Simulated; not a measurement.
**C2H2S2: single points with varied inputs**

Aim: run C2H2S2 under a spread of inputs, and see what each costs and gives.

The runs use an electronic-structure code, Gaussian basis; the settings change from run to run.

### Step 1. The molecule

The geometry comes from an earlier relaxation with PBE0-D4 in a triple-zeta def2 set; it is a stationary point.

SMILES `C#CSS`, 6 atoms, charge 0, spin multiplicity 1.

Atoms are counted from 1 here; the program's logs count them from 0.

Bond lengths: C1–C2 1.205 Å, C1–H5 1.064 Å, C2–S3 1.676 Å, S3–S4 2.055 Å, S4–H6 1.347 Å. Angles: C2–C1–H5 179.5°, C1–C2–S3 176.0°, C2–S3–S4 103.9°, S3–S4–H6 97.7°.

### Step 2. rPW86-PBE/def2-mTZVPP

Set apart from the defaults: charge +1, multiplicity 2, coordinates scaled by 0.92, rVV10 dispersion.

in.yaml

```yaml
crystal:
  periodic: [false, false, false]
  atoms:
    - {symbol: C, position_ang: [1.582339, 0.494388, -0.015497]}
    - {symbol: C, position_ang: [0.702019, -0.129660, 0.239545]}
    - {symbol: S, position_ang: [-0.469577, -1.030529, 0.680783]}
    - {symbol: S, position_ang: [-1.803176, -0.710015, -0.620175]}
    - {symbol: H, position_ang: [2.357830, 1.045071, -0.248599]}
    - {symbol: H, position_ang: [-2.330703, 0.271866, -0.078560]}
basis:
  gaussian: {orbitals: def2-mTZVPP}
total_charge: 1
magnetization: {spin_polarized: true, initial_magnetization: 1}
hamiltonian: {xc: {name: rPW86-PBE}, dispersion: rvv10}
output: {forces: true}
```

The run is started by

```
dft run in.yaml --threads 2 --pin off --events-out ev --progress --plain --max-ram 4352MiB
```

Log, shortened:

```text
Functional definition: rPW86-PBE+rVV10
  name "rPW86-PBE+rVV10"
  cite "Murray, Lee & Langreth, J. Chem. Theory Comput. 5, 2754 (2009) doi:10.1021/ct900365q"
  cite "Perdew, Burke & Ernzerhof, Phys. Rev. Lett. 77, 3865 (1996) doi:10.1103/PhysRevLett.77.3865"
  cite "Vydrov & Van Voorhis, J. Chem. Phys. 133, 244103 (2010) doi:10.1063/1.3521275"
  cite "Sabatini, Gorni & de Gironcoli, Phys. Rev. B 87, 041108(R) (2013) doi:10.1103/PhysRevB.87.041108"
  parent "pbe"
[...]
980 factors; their error is unknown
[...]
mean field -23784.59818779 eV, -874.0678616217 hartree, gradient 8.2e-6 eV, S^2 0.754466; 4 other end points of the search recorded, 0 dependent functions left out
[...]
reference -23784.59827821 eV, -874.0678649444 hartree; 23, 22 occupied and 79, 80 virtual orbitals, 980 factors
Total energy: -23784.59827821 eV, -874.0678649444 hartree
Atom 0 at     1.582339     0.494388    -0.015497 Å, force     8.994205     6.320442    -2.602441 eV/Å
Atom 1 at     0.702019    -0.129660     0.239545 Å, force    -8.102164    -5.414682     2.596504 eV/Å
Atom 2 at    -0.469577    -1.030529     0.680783 Å, force    -0.466598    -4.192077     4.587000 eV/Å
Atom 3 at    -1.803176    -0.710015    -0.620175 Å, force    -2.449823    -2.899428    -5.164656 eV/Å
Atom 4 at     2.357830     1.045071    -0.248599 Å, force     3.663149     2.585182    -1.101403 eV/Å
Atom 5 at    -2.330703     0.271866    -0.078560 Å, force    -1.638769     3.600562     1.684996 eV/Å
Dipole moment:     0.291811     0.370645     0.046736 e Å
```

Wall time 16 s (2 threads of Arm Neoverse N1, shared host).

Largest force 11.297 eV/Å, ⟨S²⟩ 0.754.

### Step 3. BHLYP/aug-cc-pVTZ

Options: D4 dispersion, high accuracy, the search for lower states set to full.

in.yaml

```yaml
crystal:
  periodic: [false, false, false]
  atoms:
    - {symbol: C, position_ang: [1.719934, 0.537379, -0.016845]}
    - {symbol: C, position_ang: [0.763064, -0.140935, 0.260375]}
    - {symbol: S, position_ang: [-0.510410, -1.120141, 0.739981]}
    - {symbol: S, position_ang: [-1.959974, -0.771755, -0.674104]}
    - {symbol: H, position_ang: [2.562859, 1.135946, -0.270217]}
    - {symbol: H, position_ang: [-2.533372, 0.295507, -0.085391]}
basis:
  gaussian: {orbitals: aug-cc-pVTZ}
hamiltonian: {xc: {name: BHLYP}, dispersion: d4}
accuracy: high
scf: {lower_state_search: full}
```

Same command.

Log:

```text
Functional definition: BHLYP
  name "BHLYP"
  cite "Becke, J. Chem. Phys. 98, 1372 (1993) doi:10.1063/1.464304"
  cite "Becke, Phys. Rev. A 38, 3098 (1988) doi:10.1103/PhysRevA.38.3098"
  cite "Lee, Yang & Parr, Phys. Rev. B 37, 785 (1988) doi:10.1103/PhysRevB.37.785"
  parameter a = 0.5
  exchange = (1 - a)*b88_x + a*exact_x
  correlation = lyp_c
3433 factors; integrals over basis functions are off by at most 3.3e-9 eV
mean field evaluation 1: about -23769.9973 eV, gradient 4.6e1 eV
mean field evaluation 2: about -23770.1346 eV, gradient 4.6e1 eV
mean field evaluation 4: about -23775.2050 eV, gradient 7.3e0 eV
mean field evaluation 8: about -23775.3560 eV, gradient 1.1e0 eV
mean field evaluation 16: about -23775.3590 eV, gradient 6.5e-4 eV
mean field -23775.35903547 eV, -873.7283290362 hartree, gradient 4.6e-8 eV, S^2 0.000000; 0 other end points of the search recorded, 0 dependent functions left out
reference -23775.35906435 eV, -873.7283300976 hartree; 23, 23 occupied and 215, 215 virtual orbitals, 3433 factors
Total energy: -23775.55640908 eV, -873.7355823828 hartree
```

Wall time 39 s (2 threads of Arm Neoverse N1, shared host); peak memory 1.4 GiB.

### Step 4. PBE/cc-pVTZ-DK

This run has unrestricted orbitals, density fitting with cc-pVTZ-jkfit.

in.yaml: that of step 3 with these lines changed.

```diff
@@ -10,5 +10,5 @@
 basis:
-  gaussian: {orbitals: aug-cc-pVTZ}
-hamiltonian: {xc: {name: BHLYP}, dispersion: d4}
-accuracy: high
-scf: {lower_state_search: full}
+  gaussian: {orbitals: cc-pVTZ-DK, fitting: {mean_field: cc-pVTZ-jkfit}}
+magnetization: {spin_polarized: true, initial_magnetization: 0}
+hamiltonian: {xc: {name: PBE}}
+output: {forces: true}
```

Launched as before.

Log, shortened:

```text
Functional definition: PBE
  name "PBE"
  cite "Perdew, Burke & Ernzerhof, Phys. Rev. Lett. 77, 3865 (1996) doi:10.1103/PhysRevLett.77.3865"
  parent pbe
[...]
460 factors; integrals over basis functions are off by at most 7.1e-1 eV
[...]
mean field -23825.13629072 eV, -875.5576094264 hartree, gradient 4.3e-5 eV, S^2 0.000000; 0 other end points of the search recorded, 0 dependent functions left out
[...]
reference -23825.13632394 eV, -875.5576106475 hartree; 23, 23 occupied and 133, 133 virtual orbitals, 460 factors
Total energy: -23825.13632394 eV, -875.5576106475 hartree
Relativity: scalar
Atom 0 at     1.719934     0.537379    -0.016845 Å, force     0.791418     0.559750    -0.221136 eV/Å
Atom 1 at     0.763064    -0.140935     0.260375 Å, force    -0.588402    -0.437234     0.189022 eV/Å
Atom 2 at    -0.510410    -1.120141     0.739981 Å, force     0.154144    -0.319403     0.518621 eV/Å
Atom 3 at    -1.959974    -0.771755    -0.674104 Å, force    -0.339771    -0.206272    -0.595034 eV/Å
Atom 4 at     2.562859     1.135946    -0.270217 Å, force     0.150671     0.106786    -0.047152 eV/Å
Atom 5 at    -2.533372     0.295507    -0.085391 Å, force    -0.168060     0.296372     0.155679 eV/Å
Dipole moment:    -0.028949     0.215729     0.002076 e Å
```

Run time: 4.6 s. Hardware: 2 threads of Arm Neoverse N1, shared host.

Largest force 0.994 eV/Å, dipole 1.05 D, ⟨S²⟩ 0.000.

### Step 5. B2GP-PLYP/def2-SVP

Options: charge +1, multiplicity 2, coordinates scaled by 1.05, density fitting with def2-universal-jkfit, a point charge of 2.00 e beside it, the search for lower states set to light.

in.yaml

```yaml
crystal:
  periodic: [false, false, false]
  atoms:
    - {symbol: C, position_ang: [1.805931, 0.564247, -0.017687]}
    - {symbol: C, position_ang: [0.801217, -0.147982, 0.273394]}
    - {symbol: S, position_ang: [-0.535931, -1.176148, 0.776980]}
    - {symbol: S, position_ang: [-2.057973, -0.810343, -0.707809]}
    - {symbol: H, position_ang: [2.691002, 1.192744, -0.283727]}
    - {symbol: H, position_ang: [-2.660041, 0.310282, -0.089661]}
basis:
  gaussian: {orbitals: def2-SVP, fitting: {mean_field: def2-universal-jkfit}, point_charges: [{charge: 2.00, position_ang: [6.815, -0.363, 0.627]}]}
total_charge: 1
magnetization: {spin_polarized: true, initial_magnetization: 1}
hamiltonian: {xc: {name: B2GP-PLYP}}
scf: {lower_state_search: light}
output: {forces: true}
```

The command is unchanged.

Log, shortened:

```text
Functional definition: B2GP-PLYP
  name "B2GP-PLYP"
  cite "Karton, Tarnopolsky, Lamère, Schatz & Martin, J. Phys. Chem. A 112, 12868 (2008) doi:10.1021/jp801805p"
  cite "Becke, Phys. Rev. A 38, 3098 (1988) doi:10.1103/PhysRevA.38.3098"
  cite "Lee, Yang & Parr, Phys. Rev. B 37, 785 (1988) doi:10.1103/PhysRevB.37.785"
[...]
442 factors; integrals over basis functions are off by at most 3.8e-1 eV
[...]
mean field -23733.96190612 eV, -872.2070125929 hartree, gradient 2.6e-6 eV, S^2 0.844498; 10 other end points of the search recorded, 0 dependent functions left out
12 core orbitals not correlated: weight in the atoms' cores, before any rotation towards them, 1.000 or more for the frozen orbitals, at most 0.000 for the correlated occupied ones
reference -23733.96199953 eV, -872.2070160256 hartree; 11, 10 occupied and 51, 52 virtual orbitals, 442 factors
second order -15.85372054 eV of doubles, -0.00000000 eV of singles
[...]
Total energy: -23739.66933893 eV, -872.4167568798 hartree
Atom 0 at     1.805931     0.564247    -0.017687 Å, force    -1.930916    -1.351856     0.568460 eV/Å
Atom 1 at     0.801217    -0.147982     0.273394 Å, force     0.933913     0.580136    -0.026564 eV/Å
Atom 2 at    -0.535931    -1.176148     0.776980 Å, force     1.174883     1.826203    -1.422255 eV/Å
Atom 3 at    -2.057973    -0.810343    -0.707809 Å, force    -0.069967     0.665117     0.961959 eV/Å
Atom 4 at     2.691002     1.192744    -0.283727 Å, force    -1.407400    -0.666996     0.231119 eV/Å
Atom 5 at    -2.660041     0.310282    -0.089661 Å, force     0.711589    -0.957073    -0.388111 eV/Å
Dipole moment:    -0.103372     0.335187     0.086829 e Å
```

It took 18 s on 2 threads of Arm Neoverse N1, shared host.

Largest force 2.596 eV/Å, ⟨S²⟩ 0.844.

### Step 6. B3LYP5/def2-TZVPP

Options: a grid of angular degree 11, high accuracy.

in.yaml

```yaml
crystal:
  periodic: [false, false, false]
  atoms:
    - {symbol: C, position_ang: [1.719934, 0.537379, -0.016845]}
    - {symbol: C, position_ang: [0.763064, -0.140935, 0.260375]}
    - {symbol: S, position_ang: [-0.510410, -1.120141, 0.739981]}
    - {symbol: S, position_ang: [-1.959974, -0.771755, -0.674104]}
    - {symbol: H, position_ang: [2.562859, 1.135946, -0.270217]}
    - {symbol: H, position_ang: [-2.533372, 0.295507, -0.085391]}
basis:
  gaussian: {orbitals: def2-TZVPP, final_grid: {core_spheres: 5, valence_spheres: 4, degree: 11}}
hamiltonian: {xc: {name: B3LYP5}}
accuracy: high
```

Launched as before.

Log, shortened:

```text
Functional definition: B3LYP5
  name "B3LYP5"
  cite "Stephens, Devlin, Chabalowski & Frisch, J. Phys. Chem. 98, 11623 (1994) doi:10.1021/j100096a001"
  cite "Becke, Phys. Rev. A 38, 3098 (1988) doi:10.1103/PhysRevA.38.3098"
  cite "Lee, Yang & Parr, Phys. Rev. B 37, 785 (1988) doi:10.1103/PhysRevB.37.785"
  cite "Vosko, Wilk & Nusair, Can. J. Phys. 58, 1200 (1980) doi:10.1139/p80-159"
[...]
2769 factors; integrals over basis functions are off by at most 3.1e-8 eV
[...]
mean field -23772.94990815 eV, -873.6397952403 hartree, gradient 2.0e-8 eV, S^2 0.000000; 0 other end points of the search recorded, 0 dependent functions left out
reference -23772.94997471 eV, -873.6397976865 hartree; 23, 23 occupied and 151, 151 virtual orbitals, 2769 factors
Total energy: -23772.94997471 eV, -873.6397976865 hartree
```

Wall time 10 s (2 threads of Arm Neoverse N1, shared host); peak memory 0.68 GiB.

### Step 7. HSE06/ANO-RCC-VTZP

This run has a point charge of 0.50 e beside it, relativity set to none.

in.yaml: that of step 6 with these lines changed.

```diff
@@ -10,4 +10,4 @@
 basis:
-  gaussian: {orbitals: def2-TZVPP, final_grid: {core_spheres: 5, valence_spheres: 4, degree: 11}}
-hamiltonian: {xc: {name: B3LYP5}}
-accuracy: high
+  gaussian: {orbitals: ANO-RCC-VTZP, point_charges: [{charge: 0.50, position_ang: [6.012, -0.978, -0.637]}]}
+hamiltonian: {xc: {name: HSE06}, pseudopotentials: {relativity: none}}
+output: {forces: true}
```

The command is unchanged.

Log, shortened:

```text
Functional definition: HSE06
  name "HSE06"
  cite "Heyd, Scuseria & Ernzerhof, J. Chem. Phys. 118, 8207 (2003) doi:10.1063/1.1564060"
  cite "Krukau, Vydrov, Izmaylov & Scuseria, J. Chem. Phys. 125, 224106 (2006) doi:10.1063/1.2404663"
  cite "Heyd & Scuseria, J. Chem. Phys. 120, 7274 (2004) doi:10.1063/1.1668634"
  cite "Ernzerhof & Perdew, J. Chem. Phys. 109, 3313 (1998) doi:10.1063/1.476928"
  cite "Perdew, Burke & Ernzerhof, Phys. Rev. Lett. 77, 3865 (1996) doi:10.1103/PhysRevLett.77.3865"
  parent pbe
[...]
  # The whole range is PBE's own exchange, as in plane waves. The composition of these papers is wPBEh.
[...]
1272 factors; their error is unknown
72 factors; integrals over basis functions are off by at most 9.7e-6 eV
[...]
mean field -23751.50337630 eV, -872.8516497318 hartree, gradient 2.8e-5 eV, S^2 0.000000; 0 other end points of the search recorded, 0 dependent functions left out
[...]
reference -23751.50343239 eV, -872.8516517929 hartree; 23, 23 occupied and 133, 133 virtual orbitals, 1272 factors
WARN: the results are in doubt because the basis set is contracted for relativity, which is off
Total energy: -23751.50343239 eV, -872.8516517929 hartree
Atom 0 at     1.719934     0.537379    -0.016845 Å, force     0.163614     0.024421    -0.046932 eV/Å
Atom 1 at     0.763064    -0.140935     0.260375 Å, force    -0.024069    -0.051831     0.015955 eV/Å
Atom 2 at    -0.510410    -1.120141     0.739981 Å, force     0.006607     0.001932     0.050254 eV/Å
Atom 3 at    -1.959974    -0.771755    -0.674104 Å, force    -0.042718     0.016738    -0.049841 eV/Å
Atom 4 at     2.562859     1.135946    -0.270217 Å, force    -0.101489     0.049449     0.021358 eV/Å
Atom 5 at    -2.533372     0.295507    -0.085391 Å, force     0.010886    -0.019509     0.006348 eV/Å
Dipole moment:    -0.177922     0.202771     0.002689 e Å
In doubt: the basis set is contracted for relativity, which is off
```

Wall time 13 s (2 threads of Arm Neoverse N1, shared host); peak memory 0.43 GiB.

Largest force 0.172 eV/Å, dipole 1.30 D. The log holds a warning on this run.

### Step 8. wPBEh/aug-pcseg-2

This run has charge -1, multiplicity 2, density fitting with def2-universal-jkfit.

in.yaml: that of step 7 with these lines changed.

```diff
@@ -10,4 +10,5 @@
 basis:
-  gaussian: {orbitals: ANO-RCC-VTZP, point_charges: [{charge: 0.50, position_ang: [6.012, -0.978, -0.637]}]}
-hamiltonian: {xc: {name: HSE06}, pseudopotentials: {relativity: none}}
-output: {forces: true}
+  gaussian: {orbitals: aug-pcseg-2, fitting: {mean_field: def2-universal-jkfit}}
+total_charge: -1
+magnetization: {spin_polarized: true, initial_magnetization: 1}
+hamiltonian: {xc: {name: wPBEh}}
```

Launched as before.

Log, shortened:

```text
Functional definition: wPBEh
  name "wPBEh"
  cite "Heyd, Scuseria & Ernzerhof, J. Chem. Phys. 118, 8207 (2003) doi:10.1063/1.1564060"
  cite "Krukau, Vydrov, Izmaylov & Scuseria, J. Chem. Phys. 125, 224106 (2006) doi:10.1063/1.2404663"
  cite "Heyd & Scuseria, J. Chem. Phys. 120, 7274 (2004) doi:10.1063/1.1668634"
  cite "Ernzerhof & Perdew, J. Chem. Phys. 109, 3313 (1998) doi:10.1063/1.476928"
  cite "Perdew, Burke & Ernzerhof, Phys. Rev. Lett. 77, 3865 (1996) doi:10.1103/PhysRevLett.77.3865"
  parent pbe
[...]
442 factors; integrals over basis functions are off by at most 1.2e0 eV
442 factors; integrals over basis functions are off by at most 7.3e-7 eV
[...]
mean field -23768.10258018 eV, -873.4616592230 hartree, gradient 6.8e-6 eV, S^2 0.753113; 8 other end points of the search recorded, 0 dependent functions left out
reference -23768.10264983 eV, -873.4616617828 hartree; 24, 23 occupied and 214, 215 virtual orbitals, 442 factors
Total energy: -23768.10264983 eV, -873.4616617828 hartree
```

Wall time 3.3 min (2 threads of Arm Neoverse N1, shared host); peak memory 1 GiB.

⟨S²⟩ 0.753.

### Step 9. wPBEh/def2-TZVPP

Set apart from the defaults: atoms shaken by 0.08 Å.

in.yaml

```yaml
crystal:
  periodic: [false, false, false]
  atoms:
    - {symbol: C, position_ang: [1.637766, 0.591679, -0.052005]}
    - {symbol: C, position_ang: [0.791630, -0.152111, 0.220127]}
    - {symbol: S, position_ang: [-0.502856, -1.149150, 0.850997]}
    - {symbol: S, position_ang: [-2.009408, -0.769464, -0.762130]}
    - {symbol: H, position_ang: [2.615551, 1.067768, -0.357996]}
    - {symbol: H, position_ang: [-2.569434, 0.261356, -0.172971]}
basis:
  gaussian: {orbitals: def2-TZVPP}
hamiltonian: {xc: {name: wPBEh}}
```

Launched as before.

Log, shortened:

```text
Functional definition: wPBEh
  name "wPBEh"
  cite "Heyd, Scuseria & Ernzerhof, J. Chem. Phys. 118, 8207 (2003) doi:10.1063/1.1564060"
  cite "Krukau, Vydrov, Izmaylov & Scuseria, J. Chem. Phys. 125, 224106 (2006) doi:10.1063/1.2404663"
  cite "Heyd & Scuseria, J. Chem. Phys. 120, 7274 (2004) doi:10.1063/1.1668634"
  cite "Ernzerhof & Perdew, J. Chem. Phys. 109, 3313 (1998) doi:10.1063/1.476928"
  cite "Perdew, Burke & Ernzerhof, Phys. Rev. Lett. 77, 3865 (1996) doi:10.1103/PhysRevLett.77.3865"
  parent pbe
[...]
1108 factors; their error is unknown
74 factors; integrals over basis functions are off by at most 5.2e-7 eV
[...]
mean field -23767.09622689 eV, -873.4246764219 hartree, gradient 6.2e-5 eV, S^2 0.000000; 0 other end points of the search recorded, 0 dependent functions left out
reference -23767.09626112 eV, -873.4246776797 hartree; 23, 23 occupied and 151, 151 virtual orbitals, 1108 factors
Total energy: -23767.09626112 eV, -873.4246776797 hartree
```

It took 4.1 s on 2 threads of Arm Neoverse N1, shared host.

### Step 10. BCCD(T)/cc-pVTZ-DK

Options: atoms shaken by 0.03 Å.

in.yaml

```yaml
crystal:
  periodic: [false, false, false]
  atoms:
    - {symbol: C, position_ang: [1.696030, 0.572338, -0.029527]}
    - {symbol: C, position_ang: [0.801057, -0.150736, 0.274137]}
    - {symbol: S, position_ang: [-0.482512, -1.060679, 0.761035]}
    - {symbol: S, position_ang: [-2.008026, -0.773594, -0.711485]}
    - {symbol: H, position_ang: [2.567333, 1.145309, -0.266057]}
    - {symbol: H, position_ang: [-2.556798, 0.313169, -0.099717]}
basis:
  gaussian: {orbitals: cc-pVTZ-DK}
hamiltonian: {xc: {name: HF}}
correlation: {method: bccd_t}
```

The command is unchanged.

Log, shortened:

```text
Functional definition: HF
  name "HF"
  cite "Fock, Z. Phys. 61, 126 (1930) doi:10.1007/BF01340294"
  parent pbe
[...]
898 factors; integrals over basis functions are off by at most 8.1e-4 eV
[...]
mean field -23786.35616985 eV, -874.1324662707 hartree, gradient 2.3e-6 eV, S^2 0.000000; 0 other end points of the search recorded, 0 dependent functions left out
12 core orbitals not correlated: weight in the atoms' cores, before any rotation towards them, 1.000 or more for the frozen orbitals, at most 0.000 for the correlated occupied ones
reference -23786.35616985 eV, -874.1324662707 hartree; 11, 11 occupied and 133, 133 virtual orbitals, 898 factors
second order -17.63818185 eV of doubles, -0.00000000 eV of singles
cycle   1  -17.92161524 eV  change   -2.8e-1 eV  update   1.1e-1
[...]
cycle  11  -18.52694467 eV  change    2.0e-5 eV  update   1.4e-5
perturbative correction -1.04306243 eV, -0.0383318374 hartree
Total energy: -23805.92617696 eV, -874.8516507668 hartree
Relativity: scalar
```

Run time: 42 s. Hardware: 2 threads of Arm Neoverse N1, shared host; peak memory 1.3 GiB.

### Step 11. All runs side by side

```
                level  charge  multiplicity               geometry  functions  energy (eV)     time
rPW86-PBE/def2-mTZVPP       1             2                 scaled        102   -23784.598     16 s
    BHLYP/aug-cc-pVTZ       0             1                relaxed        238   -23775.556     39 s
       PBE/cc-pVTZ-DK       0             1                relaxed        156   -23825.136    4.6 s
   B2GP-PLYP/def2-SVP       1             2   scaled, point charge         74   -23739.669     18 s
    B3LYP5/def2-TZVPP       0             1                relaxed        174   -23772.950     10 s
   HSE06/ANO-RCC-VTZP       0             1  relaxed, point charge        156   -23751.503     13 s
    wPBEh/aug-pcseg-2      -1             2                relaxed        238   -23768.103  3.3 min
     wPBEh/def2-TZVPP       0             1                 shaken        174   -23767.096    4.1 s
   BCCD(T)/cc-pVTZ-DK       0             1                 shaken        156   -23805.926     42 s
```

### Step 12. Summary of results

| quantity | value |
| --- | --- |
| runs | 9 |
| quickest | wPBEh/def2-TZVPP, 4.1 s |
| slowest | wPBEh/aug-pcseg-2, 3.3 min |
| spread of total energies, same state and geometry | 52.2 eV |

**Reading.** Run time spans a factor of 48, from wPBEh/def2-TZVPP to wPBEh/aug-pcseg-2. The jobs differ in tasks and options as well as level. The totals spread over 52 eV; they can't be compared across methods or bases. Some of these runs are scalar-relativistic and others not, which shifts the totals of all-electron atoms past neon by eV; core potentials, where a basis has them, take the core out of the total altogether. At the PBE0-D4/def2-TZVP geometry and in the same state, runs without warnings or point charges leave forces up to 0.99 eV/Å (PBE/cc-pVTZ-DK).
